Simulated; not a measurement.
# NaPH₂ (triplet): CAM-B3LYP, wB97X-V, wB97M-V over a scan of the scale of all distances, 6-31G

How well do these functionals follow the top wave-function level for NaPH₂ (triplet) over a scan of the scale of all distances?

The runs use an electronic-structure code, Gaussian basis; 6-31G, all electrons in the functionals.

The runs, in order: CAM-B3LYP, wB97X-V, wB97M-V, at 0.885; 1.000; 1.113; 1.277; 1.511; 1.737; 2.018; 2.426.

40 further runs of the same task are left out: 19 for a known fault of the program, 14 that didn't finish, 7 set aside as unsound or not needed.

**1. The system**

The geometry derives from a PBE0/def2-TZVP stationary point (not a proven minimum). All distances are scaled together.

4 atoms, charge 0, spin multiplicity 3.

Atoms are counted from 1 here; the program's logs count them from 0.

Bond lengths: P1–H3 1.428 Å, P1–H4 1.422 Å. Angles: H3–P1–H4 92.2°.

No dispersion term is added; wB97X-V, wB97M-V hold VV10 nonlocal correlation.

The geometry shown and the zero of energy belong to the point 1.000. The yardstick, FCI, and other wave-function levels (R restricted, U unrestricted, valence and pair active spaces) come from earlier runs.

**2. CAM-B3LYP, 0.885**

File in.yaml:

```yaml
crystal:
  periodic: [false, false, false]
  atoms:
    - {symbol: P, position_ang: [0.000000, 0.038132, 1.314702]}
    - {symbol: Na, position_ang: [0.000000, -0.012387, -1.950530]}
    - {symbol: H, position_ang: [0.000000, 0.310979, 2.548481]}
    - {symbol: H, position_ang: [0.000000, -1.200239, 1.540028]}
basis:
  gaussian: {orbitals: 6-31G}
magnetization: {spin_polarized: true, initial_magnetization: 2}
hamiltonian: {xc: {name: CAM-B3LYP}}
```

Started as:

```bash
dft run in.yaml --threads 1 --pin off --events-out ev --progress --plain --max-ram 2393MiB
```

The log of the run (excerpt; [...] marks lines left out):

```text
Functional definition: CAM-B3LYP
  name "CAM-B3LYP"
  cite "Yanai, Tew & Handy, Chem. Phys. Lett. 393, 51 (2004) doi:10.1016/j.cplett.2004.06.011"
  cite "Iikura, Tsuneda, Yanai & Hirao, J. Chem. Phys. 115, 3540 (2001) doi:10.1063/1.1383587"
  cite "Becke, Phys. Rev. A 38, 3098 (1988) doi:10.1103/PhysRevA.38.3098"
  cite "Lee, Yang & Parr, Phys. Rev. B 37, 785 (1988) doi:10.1103/PhysRevB.37.785"
  cite "Vosko, Wilk & Nusair, Can. J. Phys. 58, 1200 (1980) doi:10.1139/p80-159"
[...]
  # Exact exchange under (alpha + beta erf(omega r))/r, Becke's under what is left of 1/r.
[...]
336 factors; integrals over basis functions are off by at most 1.7e-4 eV
179 factors; integrals over basis functions are off by at most 4.5e-5 eV
[...]
mean field -13733.00176936 eV, -504.6785064611 hartree, gradient 2.8e-5 eV, S^2 2.001999; 0 other end points of the search recorded, 0 dependent functions left out
reference -13733.00187504 eV, -504.6785103447 hartree; 15, 13 occupied and 15, 17 virtual orbitals, 336 factors
Total energy: -13733.00187504 eV, -504.6785103447 hartree
```

It took 0.78 s on 1 thread of AMD EPYC 9B45, shared host.

From the report: ⟨S²⟩ of the determinant 2.002 (pure triplet: 2.00).

**3. CAM-B3LYP, 1.000**

File in.yaml:

```yaml
crystal:
  periodic: [false, false, false]
  atoms:
    - {symbol: P, position_ang: [0.000000, 0.043087, 1.485539]}
    - {symbol: Na, position_ang: [0.000000, -0.013997, -2.203989]}
    - {symbol: H, position_ang: [0.000000, 0.351389, 2.879640]}
    - {symbol: H, position_ang: [0.000000, -1.356203, 1.740145]}
basis:
  gaussian: {orbitals: 6-31G}
magnetization: {spin_polarized: true, initial_magnetization: 2}
hamiltonian: {xc: {name: CAM-B3LYP}}
```

Launched as before.

The log of the run (excerpt; [...] marks lines left out):

```text
Functional definition: CAM-B3LYP
  name "CAM-B3LYP"
  cite "Yanai, Tew & Handy, Chem. Phys. Lett. 393, 51 (2004) doi:10.1016/j.cplett.2004.06.011"
  cite "Iikura, Tsuneda, Yanai & Hirao, J. Chem. Phys. 115, 3540 (2001) doi:10.1063/1.1383587"
  cite "Becke, Phys. Rev. A 38, 3098 (1988) doi:10.1103/PhysRevA.38.3098"
  cite "Lee, Yang & Parr, Phys. Rev. B 37, 785 (1988) doi:10.1103/PhysRevB.37.785"
[...]
336 factors; integrals over basis functions are off by at most 2.5e-4 eV
179 factors; integrals over basis functions are off by at most 5.3e-5 eV
[...]
mean field -13733.93590975 eV, -504.7128354871 hartree, gradient 3.1e-5 eV, S^2 2.002043; 0 other end points of the search recorded, 0 dependent functions left out
reference -13733.93601844 eV, -504.7128394816 hartree; 15, 13 occupied and 15, 17 virtual orbitals, 336 factors
Total energy: -13733.93601844 eV, -504.7128394816 hartree
```

It took 0.72 s on 1 thread of AMD EPYC 9B45, shared host.

From the report: ⟨S²⟩ of the determinant 2.002 (pure triplet: 2.00).

**4. CAM-B3LYP, 1.113**

File in.yaml:

```yaml
crystal:
  periodic: [false, false, false]
  atoms:
    - {symbol: P, position_ang: [0.000000, 0.047956, 1.653405]}
    - {symbol: Na, position_ang: [0.000000, -0.015578, -2.453040]}
    - {symbol: H, position_ang: [0.000000, 0.391096, 3.205039]}
    - {symbol: H, position_ang: [0.000000, -1.509454, 1.936781]}
basis:
  gaussian: {orbitals: 6-31G}
magnetization: {spin_polarized: true, initial_magnetization: 2}
hamiltonian: {xc: {name: CAM-B3LYP}}
```

Same command.

The log of the run (excerpt; [...] marks lines left out):

```text
Functional definition: CAM-B3LYP
  name "CAM-B3LYP"
  cite "Yanai, Tew & Handy, Chem. Phys. Lett. 393, 51 (2004) doi:10.1016/j.cplett.2004.06.011"
  cite "Iikura, Tsuneda, Yanai & Hirao, J. Chem. Phys. 115, 3540 (2001) doi:10.1063/1.1383587"
  cite "Becke, Phys. Rev. A 38, 3098 (1988) doi:10.1103/PhysRevA.38.3098"
  cite "Lee, Yang & Parr, Phys. Rev. B 37, 785 (1988) doi:10.1103/PhysRevB.37.785"
[...]
336 factors; integrals over basis functions are off by at most 2.8e-4 eV
179 factors; integrals over basis functions are off by at most 5.8e-5 eV
[...]
mean field -13733.68006187 eV, -504.7034332511 hartree, gradient 6.4e-5 eV, S^2 2.002583; 0 other end points of the search recorded, 0 dependent functions left out
reference -13733.68017423 eV, -504.7034373802 hartree; 15, 13 occupied and 15, 17 virtual orbitals, 336 factors
Total energy: -13733.68017423 eV, -504.7034373802 hartree
```

Run time: 0.72 s. Hardware: 1 thread of AMD EPYC 9B45, shared host.

From the report: ⟨S²⟩ of the determinant 2.003 (pure triplet: 2.00).

From 1.000: +5.9 kcal/mol.

**5. CAM-B3LYP, 1.277**

File in.yaml:

```yaml
crystal:
  periodic: [false, false, false]
  atoms:
    - {symbol: P, position_ang: [0.000000, 0.055022, 1.897033]}
    - {symbol: Na, position_ang: [0.000000, -0.017874, -2.814494]}
    - {symbol: H, position_ang: [0.000000, 0.448724, 3.677300]}
    - {symbol: H, position_ang: [0.000000, -1.731871, 2.222165]}
basis:
  gaussian: {orbitals: 6-31G}
magnetization: {spin_polarized: true, initial_magnetization: 2}
hamiltonian: {xc: {name: CAM-B3LYP}}
```

The command is unchanged.

The log of the run (excerpt; [...] marks lines left out):

```text
Functional definition: CAM-B3LYP
  name "CAM-B3LYP"
  cite "Yanai, Tew & Handy, Chem. Phys. Lett. 393, 51 (2004) doi:10.1016/j.cplett.2004.06.011"
  cite "Iikura, Tsuneda, Yanai & Hirao, J. Chem. Phys. 115, 3540 (2001) doi:10.1063/1.1383587"
  cite "Becke, Phys. Rev. A 38, 3098 (1988) doi:10.1103/PhysRevA.38.3098"
  cite "Lee, Yang & Parr, Phys. Rev. B 37, 785 (1988) doi:10.1103/PhysRevB.37.785"
[...]
336 factors; integrals over basis functions are off by at most 3.0e-4 eV
179 factors; integrals over basis functions are off by at most 6.2e-5 eV
[...]
mean field -13732.47203756 eV, -504.6590391765 hartree, gradient 5.1e-5 eV, S^2 2.008161; 0 other end points of the search recorded, 0 dependent functions left out
reference -13732.47215515 eV, -504.6590434978 hartree; 15, 13 occupied and 15, 17 virtual orbitals, 336 factors
Total energy: -13732.47215515 eV, -504.6590434978 hartree
```

It took 0.78 s on 1 thread of AMD EPYC 9B45, shared host.

From the report: ⟨S²⟩ of the determinant 2.008 (pure triplet: 2.00).

From 1.000: +33.8 kcal/mol.

**6. CAM-B3LYP, 1.511**

File in.yaml:

```yaml
crystal:
  periodic: [false, false, false]
  atoms:
    - {symbol: P, position_ang: [0.000000, 0.065105, 2.244649]}
    - {symbol: Na, position_ang: [0.000000, -0.021149, -3.330227]}
    - {symbol: H, position_ang: [0.000000, 0.530949, 4.351136]}
    - {symbol: H, position_ang: [0.000000, -2.049222, 2.629359]}
basis:
  gaussian: {orbitals: 6-31G}
magnetization: {spin_polarized: true, initial_magnetization: 2}
hamiltonian: {xc: {name: CAM-B3LYP}}
```

The command is unchanged.

The log of the run (excerpt; [...] marks lines left out):

```text
Functional definition: CAM-B3LYP
  name "CAM-B3LYP"
  cite "Yanai, Tew & Handy, Chem. Phys. Lett. 393, 51 (2004) doi:10.1016/j.cplett.2004.06.011"
  cite "Iikura, Tsuneda, Yanai & Hirao, J. Chem. Phys. 115, 3540 (2001) doi:10.1063/1.1383587"
  cite "Becke, Phys. Rev. A 38, 3098 (1988) doi:10.1103/PhysRevA.38.3098"
  cite "Lee, Yang & Parr, Phys. Rev. B 37, 785 (1988) doi:10.1103/PhysRevB.37.785"
[...]
336 factors; integrals over basis functions are off by at most 2.6e-4 eV
179 factors; integrals over basis functions are off by at most 6.9e-5 eV
[...]
mean field -13730.39616468 eV, -504.5827522552 hartree, gradient 1.1e-5 eV, S^2 2.319011; 4 other end points of the search recorded, 0 dependent functions left out
reference -13730.39629422 eV, -504.5827570158 hartree; 15, 13 occupied and 15, 17 virtual orbitals, 336 factors
Total energy: -13730.39629422 eV, -504.5827570158 hartree
```

Wall time 1.3 s (1 thread of AMD EPYC 9B45, shared host).

From the report: ⟨S²⟩ of the determinant 2.319 (pure triplet: 2.00).

From 1.000: +81.6 kcal/mol.

**7. CAM-B3LYP, 1.737**

File in.yaml:

```yaml
crystal:
  periodic: [false, false, false]
  atoms:
    - {symbol: P, position_ang: [0.000000, 0.074843, 2.580381]}
    - {symbol: Na, position_ang: [0.000000, -0.024312, -3.828329]}
    - {symbol: H, position_ang: [0.000000, 0.610363, 5.001935]}
    - {symbol: H, position_ang: [0.000000, -2.355724, 3.022632]}
basis:
  gaussian: {orbitals: 6-31G}
magnetization: {spin_polarized: true, initial_magnetization: 2}
hamiltonian: {xc: {name: CAM-B3LYP}}
```

The command is unchanged.

The log of the run (excerpt; [...] marks lines left out):

```text
Functional definition: CAM-B3LYP
  name "CAM-B3LYP"
  cite "Yanai, Tew & Handy, Chem. Phys. Lett. 393, 51 (2004) doi:10.1016/j.cplett.2004.06.011"
  cite "Iikura, Tsuneda, Yanai & Hirao, J. Chem. Phys. 115, 3540 (2001) doi:10.1063/1.1383587"
  cite "Becke, Phys. Rev. A 38, 3098 (1988) doi:10.1103/PhysRevA.38.3098"
  cite "Lee, Yang & Parr, Phys. Rev. B 37, 785 (1988) doi:10.1103/PhysRevB.37.785"
[...]
336 factors; integrals over basis functions are off by at most 3.6e-4 eV
179 factors; integrals over basis functions are off by at most 8.6e-5 eV
[...]
mean field -13729.12073960 eV, -504.5358812480 hartree, gradient 2.0e-5 eV, S^2 3.168127; 10 other end points of the search recorded, 0 dependent functions left out
reference -13729.12088270 eV, -504.5358865070 hartree; 15, 13 occupied and 15, 17 virtual orbitals, 336 factors
Total energy: -13729.12088270 eV, -504.5358865070 hartree
```

Run time: 3.7 s. Hardware: 1 thread of AMD EPYC 9B45, shared host.

From the report: ⟨S²⟩ of the determinant 3.168 (pure triplet: 2.00). The determinant is far from a pure spin state, so its energy mixes those of several spin states (harmless only where they are near-degenerate, as at dissociation).

From 1.000: +111.0 kcal/mol.

**8. CAM-B3LYP, 2.018**

File in.yaml:

```yaml
crystal:
  periodic: [false, false, false]
  atoms:
    - {symbol: P, position_ang: [0.000000, 0.086950, 2.997818]}
    - {symbol: Na, position_ang: [0.000000, -0.028245, -4.447650]}
    - {symbol: H, position_ang: [0.000000, 0.709103, 5.811114]}
    - {symbol: H, position_ang: [0.000000, -2.736817, 3.511613]}
basis:
  gaussian: {orbitals: 6-31G}
magnetization: {spin_polarized: true, initial_magnetization: 2}
hamiltonian: {xc: {name: CAM-B3LYP}}
```

Same command.

The log of the run (excerpt; [...] marks lines left out):

```text
Functional definition: CAM-B3LYP
  name "CAM-B3LYP"
  cite "Yanai, Tew & Handy, Chem. Phys. Lett. 393, 51 (2004) doi:10.1016/j.cplett.2004.06.011"
  cite "Iikura, Tsuneda, Yanai & Hirao, J. Chem. Phys. 115, 3540 (2001) doi:10.1063/1.1383587"
  cite "Becke, Phys. Rev. A 38, 3098 (1988) doi:10.1103/PhysRevA.38.3098"
  cite "Lee, Yang & Parr, Phys. Rev. B 37, 785 (1988) doi:10.1103/PhysRevB.37.785"
[...]
340 factors; integrals over basis functions are off by at most 2.6e-4 eV
179 factors; integrals over basis functions are off by at most 9.5e-5 eV
[...]
mean field -13728.43212856 eV, -504.5105752592 hartree, gradient 4.2e-5 eV, S^2 3.702724; 6 other end points of the search recorded, 0 dependent functions left out
reference -13728.43228672 eV, -504.5105810715 hartree; 15, 13 occupied and 15, 17 virtual orbitals, 340 factors
Total energy: -13728.43228672 eV, -504.5105810715 hartree
```

Run time: 1.7 s. Hardware: 1 thread of AMD EPYC 9B45, shared host.

From the report: ⟨S²⟩ of the determinant 3.703 (pure triplet: 2.00). The determinant is far from a pure spin state, so its energy mixes those of several spin states (harmless only where they are near-degenerate, as at dissociation).

From 1.000: +126.9 kcal/mol.

**9. CAM-B3LYP, 2.426**

File in.yaml:

```yaml
crystal:
  periodic: [false, false, false]
  atoms:
    - {symbol: P, position_ang: [0.000000, 0.104530, 3.603918]}
    - {symbol: Na, position_ang: [0.000000, -0.033956, -5.346877]}
    - {symbol: H, position_ang: [0.000000, 0.852470, 6.986007]}
    - {symbol: H, position_ang: [0.000000, -3.290148, 4.221592]}
basis:
  gaussian: {orbitals: 6-31G}
magnetization: {spin_polarized: true, initial_magnetization: 2}
hamiltonian: {xc: {name: CAM-B3LYP}}
```

Launched as before.

The log of the run (excerpt; [...] marks lines left out):

```text
Functional definition: CAM-B3LYP
  name "CAM-B3LYP"
  cite "Yanai, Tew & Handy, Chem. Phys. Lett. 393, 51 (2004) doi:10.1016/j.cplett.2004.06.011"
  cite "Iikura, Tsuneda, Yanai & Hirao, J. Chem. Phys. 115, 3540 (2001) doi:10.1063/1.1383587"
  cite "Becke, Phys. Rev. A 38, 3098 (1988) doi:10.1103/PhysRevA.38.3098"
  cite "Lee, Yang & Parr, Phys. Rev. B 37, 785 (1988) doi:10.1103/PhysRevB.37.785"
[...]
338 factors; integrals over basis functions are off by at most 2.1e-4 eV
179 factors; integrals over basis functions are off by at most 1.0e-4 eV
[...]
mean field -13728.10720074 eV, -504.4986343818 hartree, gradient 7.8e-6 eV, S^2 3.938953; 10 other end points of the search recorded, 0 dependent functions left out
reference -13728.10738034 eV, -504.4986409822 hartree; 15, 13 occupied and 15, 17 virtual orbitals, 338 factors
Total energy: -13728.10738034 eV, -504.4986409822 hartree
```

Run time: 4.9 s. Hardware: 1 thread of AMD EPYC 9B45, shared host.

From the report: ⟨S²⟩ of the determinant 3.939 (pure triplet: 2.00). The determinant is far from a pure spin state, so its energy mixes those of several spin states (harmless only where they are near-degenerate, as at dissociation).

From 1.000: +134.4 kcal/mol.

**10. wB97X-V, 0.885**

File in.yaml:

```yaml
crystal:
  periodic: [false, false, false]
  atoms:
    - {symbol: P, position_ang: [0.000000, 0.038132, 1.314702]}
    - {symbol: Na, position_ang: [0.000000, -0.012387, -1.950530]}
    - {symbol: H, position_ang: [0.000000, 0.310979, 2.548481]}
    - {symbol: H, position_ang: [0.000000, -1.200239, 1.540028]}
basis:
  gaussian: {orbitals: 6-31G}
magnetization: {spin_polarized: true, initial_magnetization: 2}
hamiltonian: {xc: {name: wB97X-V}}
```

Launched as before.

The log of the run (excerpt; [...] marks lines left out):

```text
Functional definition: wB97X-V
  name "wB97X-V"
  cite "Mardirossian & Head-Gordon, Phys. Chem. Chem. Phys. 16, 9904 (2014) doi:10.1039/C3CP54374A"
  cite "Becke, J. Chem. Phys. 107, 8554 (1997) doi:10.1063/1.475007"
  cite "Vydrov & Van Voorhis, J. Chem. Phys. 133, 244103 (2010) doi:10.1063/1.3521275"
[...]
      + integral(e_c_pw_opposite_spin*poly(b97_u_opposite, cos0, cos1)) + vv10(b, c)
336 factors; integrals over basis functions are off by at most 1.7e-4 eV
160 factors; integrals over basis functions are off by at most 3.1e-5 eV
[...]
mean field -13730.50992132 eV, -504.5869327346 hartree, gradient 3.0e-5 eV, S^2 2.002044; 0 other end points of the search recorded, 0 dependent functions left out
reference -13730.50992427 eV, -504.5869328430 hartree; 15, 13 occupied and 15, 17 virtual orbitals, 336 factors
Total energy: -13730.50992427 eV, -504.5869328430 hartree
```

It took 3.1 s on 1 thread of AMD EPYC 9B45, shared host.

From the report: ⟨S²⟩ of the determinant 2.002 (pure triplet: 2.00).

**11. wB97X-V, 1.000**

File in.yaml:

```yaml
crystal:
  periodic: [false, false, false]
  atoms:
    - {symbol: P, position_ang: [0.000000, 0.043087, 1.485539]}
    - {symbol: Na, position_ang: [0.000000, -0.013997, -2.203989]}
    - {symbol: H, position_ang: [0.000000, 0.351389, 2.879640]}
    - {symbol: H, position_ang: [0.000000, -1.356203, 1.740145]}
basis:
  gaussian: {orbitals: 6-31G}
magnetization: {spin_polarized: true, initial_magnetization: 2}
hamiltonian: {xc: {name: wB97X-V}}
```

Launched as before.

The log of the run (excerpt; [...] marks lines left out):

```text
Functional definition: wB97X-V
  name "wB97X-V"
  cite "Mardirossian & Head-Gordon, Phys. Chem. Chem. Phys. 16, 9904 (2014) doi:10.1039/C3CP54374A"
  cite "Becke, J. Chem. Phys. 107, 8554 (1997) doi:10.1063/1.475007"
  cite "Vydrov & Van Voorhis, J. Chem. Phys. 133, 244103 (2010) doi:10.1063/1.3521275"
[...]
      + integral(e_c_pw_opposite_spin*poly(b97_u_opposite, cos0, cos1)) + vv10(b, c)
336 factors; integrals over basis functions are off by at most 2.5e-4 eV
160 factors; integrals over basis functions are off by at most 3.2e-5 eV
[...]
mean field -13731.43858409 eV, -504.6210604621 hartree, gradient 4.1e-5 eV, S^2 2.001992; 0 other end points of the search recorded, 0 dependent functions left out
reference -13731.43858703 eV, -504.6210605698 hartree; 15, 13 occupied and 15, 17 virtual orbitals, 336 factors
Total energy: -13731.43858703 eV, -504.6210605698 hartree
```

It took 3 s on 1 thread of AMD EPYC 9B45, shared host.

From the report: ⟨S²⟩ of the determinant 2.002 (pure triplet: 2.00).

**12. wB97X-V, 1.113**

File in.yaml:

```yaml
crystal:
  periodic: [false, false, false]
  atoms:
    - {symbol: P, position_ang: [0.000000, 0.047956, 1.653405]}
    - {symbol: Na, position_ang: [0.000000, -0.015578, -2.453040]}
    - {symbol: H, position_ang: [0.000000, 0.391096, 3.205039]}
    - {symbol: H, position_ang: [0.000000, -1.509454, 1.936781]}
basis:
  gaussian: {orbitals: 6-31G}
magnetization: {spin_polarized: true, initial_magnetization: 2}
hamiltonian: {xc: {name: wB97X-V}}
```

Launched as before.

The log of the run (excerpt; [...] marks lines left out):

```text
Functional definition: wB97X-V
  name "wB97X-V"
  cite "Mardirossian & Head-Gordon, Phys. Chem. Chem. Phys. 16, 9904 (2014) doi:10.1039/C3CP54374A"
  cite "Becke, J. Chem. Phys. 107, 8554 (1997) doi:10.1063/1.475007"
  cite "Vydrov & Van Voorhis, J. Chem. Phys. 133, 244103 (2010) doi:10.1063/1.3521275"
[...]
      + integral(e_c_pw_opposite_spin*poly(b97_u_opposite, cos0, cos1)) + vv10(b, c)
336 factors; integrals over basis functions are off by at most 2.8e-4 eV
160 factors; integrals over basis functions are off by at most 3.4e-5 eV
[...]
mean field -13731.15897557 eV, -504.6107850384 hartree, gradient 3.9e-5 eV, S^2 2.002303; 0 other end points of the search recorded, 0 dependent functions left out
reference -13731.15897854 eV, -504.6107851476 hartree; 15, 13 occupied and 15, 17 virtual orbitals, 336 factors
Total energy: -13731.15897854 eV, -504.6107851476 hartree
```

Run time: 2.7 s. Hardware: 1 thread of AMD EPYC 9B45, shared host.

From the report: ⟨S²⟩ of the determinant 2.002 (pure triplet: 2.00).

From 1.000: +6.4 kcal/mol.

**13. wB97X-V, 1.277**

File in.yaml:

```yaml
crystal:
  periodic: [false, false, false]
  atoms:
    - {symbol: P, position_ang: [0.000000, 0.055022, 1.897033]}
    - {symbol: Na, position_ang: [0.000000, -0.017874, -2.814494]}
    - {symbol: H, position_ang: [0.000000, 0.448724, 3.677300]}
    - {symbol: H, position_ang: [0.000000, -1.731871, 2.222165]}
basis:
  gaussian: {orbitals: 6-31G}
magnetization: {spin_polarized: true, initial_magnetization: 2}
hamiltonian: {xc: {name: wB97X-V}}
```

The command is unchanged.

The log of the run (excerpt; [...] marks lines left out):

```text
Functional definition: wB97X-V
  name "wB97X-V"
  cite "Mardirossian & Head-Gordon, Phys. Chem. Chem. Phys. 16, 9904 (2014) doi:10.1039/C3CP54374A"
  cite "Becke, J. Chem. Phys. 107, 8554 (1997) doi:10.1063/1.475007"
  cite "Vydrov & Van Voorhis, J. Chem. Phys. 133, 244103 (2010) doi:10.1063/1.3521275"
[...]
      + integral(e_c_pw_opposite_spin*poly(b97_u_opposite, cos0, cos1)) + vv10(b, c)
336 factors; integrals over basis functions are off by at most 3.0e-4 eV
160 factors; integrals over basis functions are off by at most 3.7e-5 eV
[...]
mean field -13729.89873814 eV, -504.5644721672 hartree, gradient 2.0e-5 eV, S^2 2.006205; 0 other end points of the search recorded, 0 dependent functions left out
reference -13729.89874109 eV, -504.5644722754 hartree; 15, 13 occupied and 15, 17 virtual orbitals, 336 factors
Total energy: -13729.89874109 eV, -504.5644722754 hartree
```

Run time: 3 s. Hardware: 1 thread of AMD EPYC 9B45, shared host.

From the report: ⟨S²⟩ of the determinant 2.006 (pure triplet: 2.00).

From 1.000: +35.5 kcal/mol.

**14. wB97X-V, 1.511**

File in.yaml:

```yaml
crystal:
  periodic: [false, false, false]
  atoms:
    - {symbol: P, position_ang: [0.000000, 0.065105, 2.244649]}
    - {symbol: Na, position_ang: [0.000000, -0.021149, -3.330227]}
    - {symbol: H, position_ang: [0.000000, 0.530949, 4.351136]}
    - {symbol: H, position_ang: [0.000000, -2.049222, 2.629359]}
basis:
  gaussian: {orbitals: 6-31G}
magnetization: {spin_polarized: true, initial_magnetization: 2}
hamiltonian: {xc: {name: wB97X-V}}
```

Same command.

The log of the run (excerpt; [...] marks lines left out):

```text
Functional definition: wB97X-V
  name "wB97X-V"
  cite "Mardirossian & Head-Gordon, Phys. Chem. Chem. Phys. 16, 9904 (2014) doi:10.1039/C3CP54374A"
  cite "Becke, J. Chem. Phys. 107, 8554 (1997) doi:10.1063/1.475007"
  cite "Vydrov & Van Voorhis, J. Chem. Phys. 133, 244103 (2010) doi:10.1063/1.3521275"
[...]
      + integral(e_c_pw_opposite_spin*poly(b97_u_opposite, cos0, cos1)) + vv10(b, c)
336 factors; integrals over basis functions are off by at most 2.6e-4 eV
160 factors; integrals over basis functions are off by at most 3.6e-5 eV
[...]
mean field -13727.70008941 eV, -504.4836733163 hartree, gradient 4.8e-5 eV, S^2 2.260488; 4 other end points of the search recorded, 0 dependent functions left out
reference -13727.70009239 eV, -504.4836734261 hartree; 15, 13 occupied and 15, 17 virtual orbitals, 336 factors
Total energy: -13727.70009239 eV, -504.4836734261 hartree
```

Wall time 4.9 s (1 thread of AMD EPYC 9B45, shared host).

From the report: ⟨S²⟩ of the determinant 2.260 (pure triplet: 2.00).

From 1.000: +86.2 kcal/mol.

(Part 1 of 3 ends here.)
